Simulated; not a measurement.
# P2 (triplet): PBE, BLYP, r2SCAN, B97M-V, PBE0, B3LYP over vertical spin and charge gaps, def2-QZVPP

How well do these functionals follow the top wave-function level for P2 (triplet) over vertical spin and charge gaps?

Computed with an electronic-structure code, Gaussian basis. Level: def2-QZVPP, all electrons in the functionals.

Plan: PBE, BLYP, r2SCAN, B97M-V, PBE0, B3LYP, at charge 0, triplet; charge 0, singlet; charge 0, quintet; charge 1, doublet; charge 1, quartet.

2 further runs of the same task are left out: 2 set aside as unsound or not needed.

### Step 1. The geometry

The geometry is a PBE0/def2-TZVP stationary point (not a proven minimum).

2 atoms, charge 0, spin multiplicity 3.

Atoms are counted from 1 here; the program's logs count them from 0.

Bond lengths: P1–P2 2.056 Å.

As a file:

```xyz
2
P2
P     0.0000    0.0000    0.0000
P     0.0000    0.0000    2.0558
```

No dispersion term is added; B97M-V holds VV10 nonlocal correlation. B3LYP takes the VWN-RPA correlation.

The geometry shown and the zero of energy belong to the point charge 0, triplet. The yardstick, UCCSD(T), and other wave-function levels (R restricted, U unrestricted, valence and pair active spaces) come from earlier runs.

### Step 2. PBE, charge 0, triplet

in.yaml

```yaml
crystal:
  periodic: [false, false, false]
  atoms:
    - {symbol: P, position_ang: [0.000000, 0.000000, 0.000000]}
    - {symbol: P, position_ang: [0.000000, 0.000000, 2.055800]}
basis:
  gaussian: {orbitals: "def2-QZVPP.json"}
magnetization: {spin_polarized: true, initial_magnetization: 2}
hamiltonian: {xc: {name: PBE}}
output: {orbitals: {seedname: orbitals}}
```

The run is started by

```console
$ dft run in.yaml --threads 2 --pin off --events-out ev --progress --plain --max-ram 23808MiB --backend cuda --devices 0, --max-vram 18GiB
```

Standard output (excerpt; [...] marks lines left out):

```text
Functional definition: PBE
  name "PBE"
  cite "Perdew, Burke & Ernzerhof, Phys. Rev. Lett. 77, 3865 (1996) doi:10.1103/PhysRevLett.77.3865"
  parent pbe
[...]
684 factors; their error is unknown
[...]
mean field -18567.27187601 eV, -682.3346560944 hartree, gradient 4.8e-5 eV, S^2 2.009673; 12 other end points of the search recorded, 0 dependent functions left out
reference -18567.27190628 eV, -682.3346572069 hartree; 16, 14 occupied and 124, 126 virtual orbitals, 684 factors
Total energy: -18567.27190628 eV, -682.3346572069 hartree
```

Wall time 2.9 s (1 × H100 (card shared with other runs) with 2 threads of AMD EPYC 7R13, shared host); peak host memory 0.8 GiB.

From the report: ⟨S²⟩ of the determinant 2.010 (pure triplet: 2.00).

### Step 3. PBE, charge 0, singlet

Edit in.yaml of step 2 so:

```diff
@@ -7,3 +7,3 @@
   gaussian: {orbitals: "def2-QZVPP.json"}
-magnetization: {spin_polarized: true, initial_magnetization: 2}
+magnetization: {spin_polarized: true, initial_magnetization: 0}
 hamiltonian: {xc: {name: PBE}}
```

Launched as before.

Standard output (excerpt; [...] marks lines left out):

```text
Functional definition: PBE
  name "PBE"
  cite "Perdew, Burke & Ernzerhof, Phys. Rev. Lett. 77, 3865 (1996) doi:10.1103/PhysRevLett.77.3865"
  parent pbe
[...]
684 factors; their error is unknown
[...]
mean field -18569.37768495 eV, -682.4120431456 hartree, gradient 1.8e-5 eV, S^2 0.000000; 1 other end points of the search recorded, 0 dependent functions left out
reference -18569.37771217 eV, -682.4120441460 hartree; 15, 15 occupied and 125, 125 virtual orbitals, 684 factors
Total energy: -18569.37771217 eV, -682.4120441460 hartree
```

Wall time 2.6 s (1 × H100 (card shared with other runs) with 2 threads of AMD EPYC 7R13, shared host); peak host memory 0.78 GiB.

From the report: ⟨S²⟩ of the determinant 0.000 (pure singlet: 0.00).

From charge 0, triplet: -2.106 eV.

### Step 4. PBE, charge 0, quintet

Edit in.yaml of step 3 so:

```diff
@@ -7,3 +7,3 @@
   gaussian: {orbitals: "def2-QZVPP.json"}
-magnetization: {spin_polarized: true, initial_magnetization: 0}
+magnetization: {spin_polarized: true, initial_magnetization: 4}
 hamiltonian: {xc: {name: PBE}}
```

Same command.

Standard output (excerpt; [...] marks lines left out):

```text
Functional definition: PBE
  name "PBE"
  cite "Perdew, Burke & Ernzerhof, Phys. Rev. Lett. 77, 3865 (1996) doi:10.1103/PhysRevLett.77.3865"
  parent pbe
[...]
684 factors; their error is unknown
[...]
mean field -18565.32101546 eV, -682.2629632917 hartree, gradient 4.0e-5 eV, S^2 6.013520; 4 other end points of the search recorded, 0 dependent functions left out
reference -18565.32104941 eV, -682.2629645394 hartree; 17, 13 occupied and 123, 127 virtual orbitals, 684 factors
Total energy: -18565.32104941 eV, -682.2629645394 hartree
```

Wall time 4.2 s (1 × H100 (card shared with other runs) with 2 threads of AMD EPYC 7R13, shared host); peak host memory 0.8 GiB.

From the report: ⟨S²⟩ of the determinant 6.014 (pure quintet: 6.00).

From charge 0, triplet: +1.951 eV.

### Step 5. PBE, charge 1, doublet

Edit in.yaml of step 4 so:

```diff
@@ -7,3 +7,4 @@
   gaussian: {orbitals: "def2-QZVPP.json"}
-magnetization: {spin_polarized: true, initial_magnetization: 4}
+total_charge: 1
+magnetization: {spin_polarized: true, initial_magnetization: 1}
 hamiltonian: {xc: {name: PBE}}
```

The command is unchanged.

Standard output (excerpt; [...] marks lines left out):

```text
Functional definition: PBE
  name "PBE"
  cite "Perdew, Burke & Ernzerhof, Phys. Rev. Lett. 77, 3865 (1996) doi:10.1103/PhysRevLett.77.3865"
  parent pbe
[...]
684 factors; their error is unknown
[...]
mean field -18559.31427316 eV, -682.0422195835 hartree, gradient 1.4e-5 eV, S^2 0.753639; 7 other end points of the search recorded, 0 dependent functions left out
reference -18559.31430628 eV, -682.0422208007 hartree; 15, 14 occupied and 125, 126 virtual orbitals, 684 factors
Total energy: -18559.31430628 eV, -682.0422208007 hartree
```

Wall time 1.7 s (1 × H100 (card shared with other runs) with 2 threads of AMD EPYC 7R13, shared host); peak host memory 0.79 GiB.

From the report: ⟨S²⟩ of the determinant 0.754 (pure doublet: 0.75).

From charge 0, triplet: +7.958 eV.

### Step 6. PBE, charge 1, quartet

Edit in.yaml of step 5 so:

```diff
@@ -8,3 +8,3 @@
 total_charge: 1
-magnetization: {spin_polarized: true, initial_magnetization: 1}
+magnetization: {spin_polarized: true, initial_magnetization: 3}
 hamiltonian: {xc: {name: PBE}}
```

Same command.

Standard output (excerpt; [...] marks lines left out):

```text
Functional definition: PBE
  name "PBE"
  cite "Perdew, Burke & Ernzerhof, Phys. Rev. Lett. 77, 3865 (1996) doi:10.1103/PhysRevLett.77.3865"
  parent pbe
[...]
684 factors; their error is unknown
[...]
mean field -18557.23469223 eV, -681.9657963942 hartree, gradient 1.7e-6 eV, S^2 3.760719; 11 other end points of the search recorded, 0 dependent functions left out
reference -18557.23472982 eV, -681.9657977754 hartree; 16, 13 occupied and 124, 127 virtual orbitals, 684 factors
Total energy: -18557.23472982 eV, -681.9657977754 hartree
```

It took 2.8 s on 1 × H100 (card shared with other runs) with 2 threads of AMD EPYC 7R13, shared host; peak host memory 0.79 GiB.

From the report: ⟨S²⟩ of the determinant 3.761 (pure quartet: 3.75).

From charge 0, triplet: +10.037 eV.

### Step 7. BLYP, charge 0, triplet

in.yaml

```yaml
crystal:
  periodic: [false, false, false]
  atoms:
    - {symbol: P, position_ang: [0.000000, 0.000000, 0.000000]}
    - {symbol: P, position_ang: [0.000000, 0.000000, 2.055800]}
basis:
  gaussian: {orbitals: "def2-QZVPP.json"}
magnetization: {spin_polarized: true, initial_magnetization: 2}
hamiltonian: {xc: {name: BLYP}}
```

Launched as before.

Standard output (excerpt; [...] marks lines left out):

```text
Functional definition: BLYP
  name "BLYP"
  cite "Becke, Phys. Rev. A 38, 3098 (1988) doi:10.1103/PhysRevA.38.3098"
  cite "Lee, Yang & Parr, Phys. Rev. B 37, 785 (1988) doi:10.1103/PhysRevB.37.785"
[...]
684 factors; their error is unknown
[...]
mean field -18576.07951456 eV, -682.6583308413 hartree, gradient 1.8e-5 eV, S^2 2.007333; 10 other end points of the search recorded, 0 dependent functions left out
reference -18576.07975650 eV, -682.6583397324 hartree; 16, 14 occupied and 124, 126 virtual orbitals, 684 factors
Total energy: -18576.07975650 eV, -682.6583397324 hartree
```

Wall time 3.5 s (1 × H100 (card shared with other runs) with 2 threads of AMD EPYC 7R13, shared host); peak host memory 0.79 GiB.

From the report: ⟨S²⟩ of the determinant 2.007 (pure triplet: 2.00).

### Step 8. BLYP, charge 0, singlet

Edit in.yaml of step 7 so:

```diff
@@ -7,3 +7,3 @@
   gaussian: {orbitals: "def2-QZVPP.json"}
-magnetization: {spin_polarized: true, initial_magnetization: 2}
+magnetization: {spin_polarized: true, initial_magnetization: 0}
 hamiltonian: {xc: {name: BLYP}}
```

The command is unchanged.

Standard output (excerpt; [...] marks lines left out):

```text
Functional definition: BLYP
  name "BLYP"
  cite "Becke, Phys. Rev. A 38, 3098 (1988) doi:10.1103/PhysRevA.38.3098"
  cite "Lee, Yang & Parr, Phys. Rev. B 37, 785 (1988) doi:10.1103/PhysRevB.37.785"
[...]
684 factors; their error is unknown
[...]
mean field -18578.25165567 eV, -682.7381555545 hartree, gradient 3.0e-5 eV, S^2 0.000000; 1 other end points of the search recorded, 0 dependent functions left out
reference -18578.25189184 eV, -682.7381642335 hartree; 15, 15 occupied and 125, 125 virtual orbitals, 684 factors
Total energy: -18578.25189184 eV, -682.7381642335 hartree
```

Wall time 2.7 s (1 × H100 (card shared with other runs) with 2 threads of AMD EPYC 7R13, shared host); peak host memory 0.78 GiB.

From the report: ⟨S²⟩ of the determinant 0.000 (pure singlet: 0.00).

From charge 0, triplet: -2.172 eV.

### Step 9. BLYP, charge 0, quintet

Edit in.yaml of step 8 so:

```diff
@@ -7,3 +7,3 @@
   gaussian: {orbitals: "def2-QZVPP.json"}
-magnetization: {spin_polarized: true, initial_magnetization: 0}
+magnetization: {spin_polarized: true, initial_magnetization: 4}
 hamiltonian: {xc: {name: BLYP}}
```

Same command.

Standard output (excerpt; [...] marks lines left out):

```text
Functional definition: BLYP
  name "BLYP"
  cite "Becke, Phys. Rev. A 38, 3098 (1988) doi:10.1103/PhysRevA.38.3098"
  cite "Lee, Yang & Parr, Phys. Rev. B 37, 785 (1988) doi:10.1103/PhysRevB.37.785"
[...]
684 factors; their error is unknown
[...]
mean field -18573.96967756 eV, -682.5807957614 hartree, gradient 1.3e-5 eV, S^2 6.009669; 5 other end points of the search recorded, 0 dependent functions left out
reference -18573.96992555 eV, -682.5808048751 hartree; 17, 13 occupied and 123, 127 virtual orbitals, 684 factors
Total energy: -18573.96992555 eV, -682.5808048751 hartree
```

Run time: 3.7 s. Hardware: 1 × H100 (card shared with other runs) with 2 threads of AMD EPYC 7R13, shared host; peak host memory 0.78 GiB.

From the report: ⟨S²⟩ of the determinant 6.010 (pure quintet: 6.00).

From charge 0, triplet: +2.110 eV.

### Step 10. BLYP, charge 1, doublet

Edit in.yaml of step 9 so:

```diff
@@ -7,3 +7,4 @@
   gaussian: {orbitals: "def2-QZVPP.json"}
-magnetization: {spin_polarized: true, initial_magnetization: 4}
+total_charge: 1
+magnetization: {spin_polarized: true, initial_magnetization: 1}
 hamiltonian: {xc: {name: BLYP}}
```

Same command.

Standard output (excerpt; [...] marks lines left out):

```text
Functional definition: BLYP
  name "BLYP"
  cite "Becke, Phys. Rev. A 38, 3098 (1988) doi:10.1103/PhysRevA.38.3098"
  cite "Lee, Yang & Parr, Phys. Rev. B 37, 785 (1988) doi:10.1103/PhysRevB.37.785"
[...]
684 factors; their error is unknown
[...]
mean field -18568.37124562 eV, -682.3750571824 hartree, gradient 1.6e-5 eV, S^2 0.752657; 7 other end points of the search recorded, 0 dependent functions left out
reference -18568.37149909 eV, -682.3750664975 hartree; 15, 14 occupied and 125, 126 virtual orbitals, 684 factors
Total energy: -18568.37149909 eV, -682.3750664975 hartree
```

It took 1.7 s on 1 × H100 (card shared with other runs) with 2 threads of AMD EPYC 7R13, shared host; peak host memory 0.79 GiB.

From the report: ⟨S²⟩ of the determinant 0.753 (pure doublet: 0.75).

From charge 0, triplet: +7.708 eV.

### Step 11. BLYP, charge 1, quartet

Edit in.yaml of step 10 so:

```diff
@@ -8,3 +8,3 @@
 total_charge: 1
-magnetization: {spin_polarized: true, initial_magnetization: 1}
+magnetization: {spin_polarized: true, initial_magnetization: 3}
 hamiltonian: {xc: {name: BLYP}}
```

Launched as before.

Standard output (excerpt; [...] marks lines left out):

```text
Functional definition: BLYP
  name "BLYP"
  cite "Becke, Phys. Rev. A 38, 3098 (1988) doi:10.1103/PhysRevA.38.3098"
  cite "Lee, Yang & Parr, Phys. Rev. B 37, 785 (1988) doi:10.1103/PhysRevB.37.785"
[...]
684 factors; their error is unknown
[...]
mean field -18566.17486530 eV, -682.2943416944 hartree, gradient 1.7e-6 eV, S^2 3.757785; 11 other end points of the search recorded, 0 dependent functions left out
reference -18566.17512425 eV, -682.2943512108 hartree; 16, 13 occupied and 124, 127 virtual orbitals, 684 factors
Total energy: -18566.17512425 eV, -682.2943512108 hartree
```

Wall time 8 s (1 × H100 (card shared with other runs) with 2 threads of AMD EPYC 7R13, shared host); peak host memory 0.79 GiB.

From the report: ⟨S²⟩ of the determinant 3.758 (pure quartet: 3.75).

From charge 0, triplet: +9.905 eV.

### Step 12. r2SCAN, charge 0, triplet

in.yaml

```yaml
crystal:
  periodic: [false, false, false]
  atoms:
    - {symbol: P, position_ang: [0.000000, 0.000000, 0.000000]}
    - {symbol: P, position_ang: [0.000000, 0.000000, 2.055800]}
basis:
  gaussian: {orbitals: "def2-QZVPP.json"}
magnetization: {spin_polarized: true, initial_magnetization: 2}
hamiltonian: {xc: {name: r2SCAN}}
```

Same command.

Standard output (excerpt; [...] marks lines left out):

```text
Functional definition: r2SCAN
  name "r2SCAN"
  cite "Furness, Kaplan, Ning, Perdew & Sun, J. Phys. Chem. Lett. 11, 8208 (2020) doi:10.1021/acs.jpclett.0c02405"
  cite "Furness, Kaplan, Ning, Perdew & Sun, J. Phys. Chem. Lett. 11, 9248 (2020) doi:10.1021/acs.jpclett.0c03077"
  parent r2scan
[...]
684 factors; their error is unknown
[...]
mean field -18574.29451487 eV, -682.5927333126 hartree, gradient 4.9e-5 eV, S^2 2.019709; 10 other end points of the search recorded, 0 dependent functions left out
reference -18574.29452656 eV, -682.5927337420 hartree; 16, 14 occupied and 124, 126 virtual orbitals, 684 factors
Total energy: -18574.29452656 eV, -682.5927337420 hartree
```

It took 4.6 s on 1 × H100 (card shared with other runs) with 2 threads of AMD EPYC 7R13, shared host; peak host memory 0.81 GiB.

From the report: ⟨S²⟩ of the determinant 2.020 (pure triplet: 2.00).

### Step 13. r2SCAN, charge 0, singlet

Edit in.yaml of step 12 so:

```diff
@@ -7,3 +7,3 @@
   gaussian: {orbitals: "def2-QZVPP.json"}
-magnetization: {spin_polarized: true, initial_magnetization: 2}
+magnetization: {spin_polarized: true, initial_magnetization: 0}
 hamiltonian: {xc: {name: r2SCAN}}
```

Same command.

Standard output (excerpt; [...] marks lines left out):

```text
Functional definition: r2SCAN
  name "r2SCAN"
  cite "Furness, Kaplan, Ning, Perdew & Sun, J. Phys. Chem. Lett. 11, 8208 (2020) doi:10.1021/acs.jpclett.0c02405"
  cite "Furness, Kaplan, Ning, Perdew & Sun, J. Phys. Chem. Lett. 11, 9248 (2020) doi:10.1021/acs.jpclett.0c03077"
  parent r2scan
[...]
684 factors; their error is unknown
[...]
mean field -18576.19399157 eV, -682.6625377937 hartree, gradient 7.7e-7 eV, S^2 0.000000; 2 other end points of the search recorded, 0 dependent functions left out
reference -18576.19400288 eV, -682.6625382093 hartree; 15, 15 occupied and 125, 125 virtual orbitals, 684 factors
Total energy: -18576.19400288 eV, -682.6625382093 hartree
```

Wall time 3.6 s (1 × H100 (card shared with other runs) with 2 threads of AMD EPYC 7R13, shared host); peak host memory 0.81 GiB.

From the report: ⟨S²⟩ of the determinant 0.000 (pure singlet: 0.00).

From charge 0, triplet: -1.899 eV.

### Step 14. r2SCAN, charge 0, quintet

Edit in.yaml of step 13 so:

```diff
@@ -7,3 +7,3 @@
   gaussian: {orbitals: "def2-QZVPP.json"}
-magnetization: {spin_polarized: true, initial_magnetization: 0}
+magnetization: {spin_polarized: true, initial_magnetization: 4}
 hamiltonian: {xc: {name: r2SCAN}}
```

Launched as before.

Standard output (excerpt; [...] marks lines left out):

```text
Functional definition: r2SCAN
  name "r2SCAN"
  cite "Furness, Kaplan, Ning, Perdew & Sun, J. Phys. Chem. Lett. 11, 8208 (2020) doi:10.1021/acs.jpclett.0c02405"
  cite "Furness, Kaplan, Ning, Perdew & Sun, J. Phys. Chem. Lett. 11, 9248 (2020) doi:10.1021/acs.jpclett.0c03077"
  parent r2scan
[...]
684 factors; their error is unknown
[...]
mean field -18572.49104637 eV, -682.5264570675 hartree, gradient 3.2e-5 eV, S^2 6.028860; 4 other end points of the search recorded, 0 dependent functions left out
reference -18572.49105845 eV, -682.5264575116 hartree; 17, 13 occupied and 123, 127 virtual orbitals, 684 factors
Total energy: -18572.49105845 eV, -682.5264575116 hartree
```

Run time: 4.2 s. Hardware: 1 × H100 (card shared with other runs) with 2 threads of AMD EPYC 7R13, shared host; peak host memory 0.81 GiB.

From the report: ⟨S²⟩ of the determinant 6.029 (pure quintet: 6.00).

From charge 0, triplet: +1.803 eV.

### Step 15. r2SCAN, charge 1, doublet

Edit in.yaml of step 14 so:

```diff
@@ -7,3 +7,4 @@
   gaussian: {orbitals: "def2-QZVPP.json"}
-magnetization: {spin_polarized: true, initial_magnetization: 4}
+total_charge: 1
+magnetization: {spin_polarized: true, initial_magnetization: 1}
 hamiltonian: {xc: {name: r2SCAN}}
```

Launched as before.

Standard output (excerpt; [...] marks lines left out):

```text
Functional definition: r2SCAN
  name "r2SCAN"
  cite "Furness, Kaplan, Ning, Perdew & Sun, J. Phys. Chem. Lett. 11, 8208 (2020) doi:10.1021/acs.jpclett.0c02405"
  cite "Furness, Kaplan, Ning, Perdew & Sun, J. Phys. Chem. Lett. 11, 9248 (2020) doi:10.1021/acs.jpclett.0c03077"
  parent r2scan
[...]
684 factors; their error is unknown
[...]
mean field -18566.12206261 eV, -682.2924012312 hartree, gradient 1.9e-5 eV, S^2 0.757266; 7 other end points of the search recorded, 0 dependent functions left out
reference -18566.12207582 eV, -682.2924017169 hartree; 15, 14 occupied and 125, 126 virtual orbitals, 684 factors
Total energy: -18566.12207582 eV, -682.2924017169 hartree
```

Wall time 3 s (1 × H100 (card shared with other runs) with 2 threads of AMD EPYC 7R13, shared host); peak host memory 0.8 GiB.

From the report: ⟨S²⟩ of the determinant 0.757 (pure doublet: 0.75).

From charge 0, triplet: +8.172 eV.

### Step 16. r2SCAN, charge 1, quartet

Edit in.yaml of step 15 so:

```diff
@@ -8,3 +8,3 @@
 total_charge: 1
-magnetization: {spin_polarized: true, initial_magnetization: 1}
+magnetization: {spin_polarized: true, initial_magnetization: 3}
 hamiltonian: {xc: {name: r2SCAN}}
```

The command is unchanged.

Standard output (excerpt; [...] marks lines left out):

```text
Functional definition: r2SCAN
  name "r2SCAN"
  cite "Furness, Kaplan, Ning, Perdew & Sun, J. Phys. Chem. Lett. 11, 8208 (2020) doi:10.1021/acs.jpclett.0c02405"
  cite "Furness, Kaplan, Ning, Perdew & Sun, J. Phys. Chem. Lett. 11, 9248 (2020) doi:10.1021/acs.jpclett.0c03077"
  parent r2scan
[...]
684 factors; their error is unknown
[...]
mean field -18564.17277048 eV, -682.2207660670 hartree, gradient 8.3e-6 eV, S^2 3.771509; 10 other end points of the search recorded, 0 dependent functions left out
reference -18564.17278435 eV, -682.2207665767 hartree; 16, 13 occupied and 124, 127 virtual orbitals, 684 factors
Total energy: -18564.17278435 eV, -682.2207665767 hartree
```

Wall time 12 s (1 × H100 (card shared with other runs) with 2 threads of AMD EPYC 7R13, shared host); peak host memory 0.81 GiB.

From the report: ⟨S²⟩ of the determinant 3.772 (pure quartet: 3.75).

From charge 0, triplet: +10.122 eV.

### Step 17. B97M-V, charge 0, triplet

in.yaml

```yaml
crystal:
  periodic: [false, false, false]
  atoms:
    - {symbol: P, position_ang: [0.000000, 0.000000, 0.000000]}
    - {symbol: P, position_ang: [0.000000, 0.000000, 2.055800]}
basis:
  gaussian: {orbitals: "def2-QZVPP.json"}
magnetization: {spin_polarized: true, initial_magnetization: 2}
hamiltonian: {xc: {name: B97M-V}}
```

Same command.

Standard output (excerpt; [...] marks lines left out):

```text
Functional definition: B97M-V
  name "B97M-V"
  cite "Mardirossian & Head-Gordon, J. Chem. Phys. 142, 074111 (2015) doi:10.1063/1.4907719"
  cite "Becke, J. Chem. Phys. 107, 8554 (1997) doi:10.1063/1.475007"
  cite "Vydrov & Van Voorhis, J. Chem. Phys. 133, 244103 (2010) doi:10.1063/1.3521275"
  # Of w^i u^j: cxij and so on, Table III.
[...]
  gx(w, u) = cx00 + cx01*u + cx02*u^2 + (cx10 + cx11*u)*w
[...]
  gos(w, u) = cos00 + cos01*u + cos03*u^3 + cos10*w + cos32*w^3*u^2
[...]
      + integral(e_c_pw_mod_opposite_spin*gos(b97_w_opposite, b97_u_opposite)) + vv10(b, c)
684 factors; their error is unknown
[...]
mean field -18570.78014282 eV, -682.4635825218 hartree, gradient 2.0e-5 eV, S^2 2.011131; 11 other end points of the search recorded, 0 dependent functions left out
reference -18570.78018496 eV, -682.4635840703 hartree; 16, 14 occupied and 124, 126 virtual orbitals, 684 factors
Total energy: -18570.78018496 eV, -682.4635840703 hartree
```

Wall time 6.5 s (1 × H100 (card shared with other runs) with 2 threads of AMD EPYC 7R13, shared host); peak host memory 0.83 GiB.

From the report: ⟨S²⟩ of the determinant 2.011 (pure triplet: 2.00).

### Step 18. B97M-V, charge 0, singlet

Edit in.yaml of step 17 so:

```diff
@@ -7,3 +7,3 @@
   gaussian: {orbitals: "def2-QZVPP.json"}
-magnetization: {spin_polarized: true, initial_magnetization: 2}
+magnetization: {spin_polarized: true, initial_magnetization: 0}
 hamiltonian: {xc: {name: B97M-V}}
```

Same command.

Standard output (excerpt; [...] marks lines left out):

```text
Functional definition: B97M-V
  name "B97M-V"
  cite "Mardirossian & Head-Gordon, J. Chem. Phys. 142, 074111 (2015) doi:10.1063/1.4907719"
  cite "Becke, J. Chem. Phys. 107, 8554 (1997) doi:10.1063/1.475007"
  cite "Vydrov & Van Voorhis, J. Chem. Phys. 133, 244103 (2010) doi:10.1063/1.3521275"
  # Of w^i u^j: cxij and so on, Table III.
[...]
  gx(w, u) = cx00 + cx01*u + cx02*u^2 + (cx10 + cx11*u)*w
[...]
  gos(w, u) = cos00 + cos01*u + cos03*u^3 + cos10*w + cos32*w^3*u^2
[...]
      + integral(e_c_pw_mod_opposite_spin*gos(b97_w_opposite, b97_u_opposite)) + vv10(b, c)
684 factors; their error is unknown
[...]
mean field -18572.81772051 eV, -682.5384621206 hartree, gradient 1.8e-6 eV, S^2 0.000000; 2 other end points of the search recorded, 0 dependent functions left out
reference -18572.81776061 eV, -682.5384635944 hartree; 15, 15 occupied and 125, 125 virtual orbitals, 684 factors
Total energy: -18572.81776061 eV, -682.5384635944 hartree
```

Wall time 5.5 s (1 × H100 (card shared with other runs) with 2 threads of AMD EPYC 7R13, shared host); peak host memory 0.83 GiB.

From the report: ⟨S²⟩ of the determinant 0.000 (pure singlet: 0.00).

From charge 0, triplet: -2.038 eV.

(Continued in part 2 of 2.)
